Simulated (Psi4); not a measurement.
CH2F2, charge -1, doublet, at the geometry of the source list (a state made from the parent by changing its charge; the spin is typed, not shown lowest) (a gas-phase anion, which may not be bound at this level); TPSS/cc-pVDZ (Psi4 1.11).

The Psi4 input:
```
memory 2 GB

molecule mol {
-1 2
F    -1.066300   -0.744400   -0.067500
C    -0.002300    0.074600    0.008200
F     1.109400   -0.676100   -0.088800
H    -0.008300    0.572800    0.987100
H    -0.032500    0.773100   -0.839000
}

set {
  basis cc-pvdz
  reference uks
  dft_radial_scheme multiexp
}

energy('tpss')
print_variables()
```

Question: What does Psi4 print? Leave out banner, timings and long lists.

Answer: 
```
   => Loading Basis Set <=

    Name: CC-PVDZ
    Role: ORBITAL
    Keyword: BASIS

         ---------------------------------------------------------
                                   SCF
               by Justin Turney, Rob Parrish, Andy Simmonett
                          and Daniel G. A. Smith
                              UKS Reference
         ---------------------------------------------------------

  ==> Geometry <==

    Molecular point group: c1
    Full point group: C1

    Geometry (in Angstrom), charge = -1, multiplicity = 2:

       Center              X                  Y                   Z               Mass
    ------------   -----------------  -----------------  -----------------  -----------------
         F           -1.080721774457    -0.268829306004    -0.015170390595    18.998403162730
         C           -0.016721774457     0.550170693996     0.060529609405    12.000000000000
         F            1.094978225543    -0.200529306004    -0.036470390595    18.998403162730
         H           -0.022721774457     1.048370693996     1.039429609405     1.007825032230
         H           -0.046921774457     1.248670693996    -0.786670390595     1.007825032230

  Running in c1 symmetry.

  Rotational constants: A =      1.65371  B =      0.36086  C =      0.31505 [cm^-1]
  Rotational constants: A =  49576.85856  B =  10818.20833  C =   9444.98041 [MHz]
  Nuclear repulsion =   77.819809352036870

  Charge       = -1
  Multiplicity = 2
  Electrons    = 27
  Nalpha       = 14
  Nbeta        = 13

  ==> Algorithm <==

  SCF Algorithm Type is DF.
  DIIS enabled.
  MOM disabled.
  Fractional occupation disabled.
  Guess Type is SAD.
  Energy threshold   = 1.00e-06
  Density threshold  = 1.00e-06
  Integral threshold = 1.00e-12

  ==> Primary Basis <==

  Basis Set: CC-PVDZ
    Blend: CC-PVDZ
    Number of shells: 24
    Number of basis functions: 52
    Number of Cartesian functions: 55
    Spherical Harmonics?: true
    Max angular momentum: 2

  ==> DFT Potential <==

   => LibXC <=

    Version 7.1.2
    S. Lehtola, C. Steigemann, M. J. T. Oliveira, and M. A. L. Marques,  SoftwareX 7, 1–5 (2018) (10.1016/j.softx.2017.11.002)

   => Composite Functional: TPSS <=

    TPSS Meta-GGA XC Functional

    J. Tao, et al., Phys. Rev. Lett., 91, 146401, 2003

    Deriv               =              1
    GGA                 =           TRUE
    Meta                =           TRUE

    Exchange Hybrid     =          FALSE
    MP2 Hybrid          =          FALSE

   => Exchange Functionals <=

    1.0000   XC_MGGA_X_TPSS

   => Correlation Functionals <=

    1.0000   XC_MGGA_C_TPSS

   => LibXC Density Thresholds  <==

    XC_MGGA_C_TPSS:  1.00E-15
    XC_MGGA_X_TPSS:  1.00E-15

   => Molecular Quadrature <=

    Radial Scheme          =       MULTIEXP
    Pruning Scheme         =           NONE
    Nuclear Scheme         =       TREUTLER

    Blocking Scheme        =         OCTREE
    BS radius alpha        =              1
    Pruning alpha          =              1
    Radial Points          =             75
    Spherical Points       =            302
    Total Points           =         112819
    Total Blocks           =            899
    Max Points             =            256
    Max Functions          =             52
    Weights Tolerance      =       1.00E-15

   => Loading Basis Set <=

    Name: (CC-PVDZ AUX)
    Role: JKFIT
    Keyword: DF_BASIS_SCF

  ==> Integral Setup <==

  SCF_SUBTYPE=INCORE selected. In-core MEM_DF algorithm will be used.
  Using in-core AOs.

  ==> MemDFJK: Density-Fitted J/K Matrices <==

    J tasked:                   Yes
    K tasked:                    No
    wK tasked:                   No
    Algorithm:                 Core
    Schwarz Cutoff:           1E-12
    Mask sparsity (%):       0.0000
    Fitting Condition:        1E-10

   => Auxiliary Basis Set <=

  Basis Set: (CC-PVDZ AUX)
    Blend: CC-PVDZ-JKFIT
    Number of shells: 90
    Number of basis functions: 256
[...]

  ==> Pre-Iterations <==

  SCF Guess: Superposition of Atomic Densities via on-the-fly atomic UHF (no occupation information).

   -------------------------
    Irrep   Nso     Nmo
   -------------------------
     A         52      52
   -------------------------
    Total      52      52
   -------------------------

  ==> Iterations <==

                           Total Energy        Delta E     RMS |[F,P]|

   @DF-UKS iter SAD:  -238.74074972764052   -2.38741e+02   0.00000e+00
   @DF-UKS iter   1:  -238.55198309994424    1.88767e-01   1.30141e-02 DIIS/ADIIS
   @DF-UKS iter   2:  -238.42755083301995    1.24432e-01   1.87831e-02 DIIS/ADIIS
   @DF-UKS iter   3:  -238.85124352712697   -4.23693e-01   2.35883e-03 DIIS/ADIIS
   @DF-UKS iter   4:  -238.85725917744836   -6.01565e-03   1.44736e-03 DIIS/ADIIS
   @DF-UKS iter   5:  -238.85897462459462   -1.71545e-03   3.69415e-04 DIIS/ADIIS
   @DF-UKS iter   6:  -238.85914198463416   -1.67360e-04   4.30793e-05 DIIS
   @DF-UKS iter   7:  -238.85914505062877   -3.06599e-06   1.01597e-05 DIIS
   @DF-UKS iter   8:  -238.85914536369793   -3.13069e-07   2.91158e-06 DIIS
   @DF-UKS iter   9:  -238.85914537835214   -1.46542e-08   2.81555e-06 DIIS
   @DF-UKS iter  10:  -238.85914538534965   -6.99751e-09   5.14334e-07 DIIS
  Energy and wave function converged.

  ==> Post-Iterations <==

   Electrons on quadrature grid:
      Nalpha   =   14.0001387743 ; deviation = 1.388e-04
      Nbeta    =   13.0000052818 ; deviation = 5.282e-06
      Ntotal   =   27.0001440560 ; deviation = 1.441e-04

   @Spin Contamination Metric:   2.557946898E-03
   @S^2 Expected:                7.500000000E-01
   @S^2 Observed:                7.525579469E-01
   @S   Expected:                5.000000000E-01
   @S   Observed:                5.000000000E-01

    Orbital Energies [Eh]
    ---------------------

    Alpha Occupied:

[...]
    Alpha Virtual:

[...]
    Beta Occupied:

[...]
      13A     -0.033480

    Beta Virtual:

[...]
    Final Occupation by Irrep:
              A
    DOCC [    13 ]
    SOCC [     1 ]
    NA   [    14 ]
    NB   [    13 ]

  @DF-UKS Final Energy:  -238.85914538534965

   => Energetics <=

    Nuclear Repulsion Energy =             77.8198093520368701
    One-Electron Energy =                -491.7071358914743087
    Two-Electron Energy =                 202.4349290645182577
    DFT Exchange-Correlation Energy =     -27.4067479104304823
    Empirical Dispersion Energy =           0.0000000000000000
    VV10 Nonlocal Energy =                  0.0000000000000000
    Total Energy =                       -238.8591453853496489

  UHF NO Occupations:
  HONO-2 :   12  A 1.9996914
  HONO-1 :   13  A 1.9990975
  HONO-0 :   14  A 1.0000000
  LUNO+0 :   15  A 0.0009025
  LUNO+1 :   16  A 0.0003086
  LUNO+2 :   17  A 0.0000550
  LUNO+3 :   18  A 0.0000063

Computation Completed

Properties will be evaluated at   0.000000,   0.000000,   0.000000 [a0]

Properties computed using the SCF density matrix

 Multipole Moments:

 ------------------------------------------------------------------------------------
     Multipole            Electronic (a.u.)      Nuclear  (a.u.)        Total (a.u.)
 ------------------------------------------------------------------------------------

 L = 1.  Multiply by 2.5417464519 to convert [e a0] to [Debye]
 Dipole X            :          0.1273938           -0.0787376            0.0486563
 Dipole Y            :         -4.2072190            2.5961776           -1.6110414
 Dipole Z            :         -0.4628772            0.2856696           -0.1772076
 Magnitude           :                                                    1.6214883

 ------------------------------------------------------------------------------------

  Variable Map:
  ----------------------------------------------------------------------------
[...]
  Array Variable Map:
  ----------------------------------------------------------------------------
[...]
[...]
```
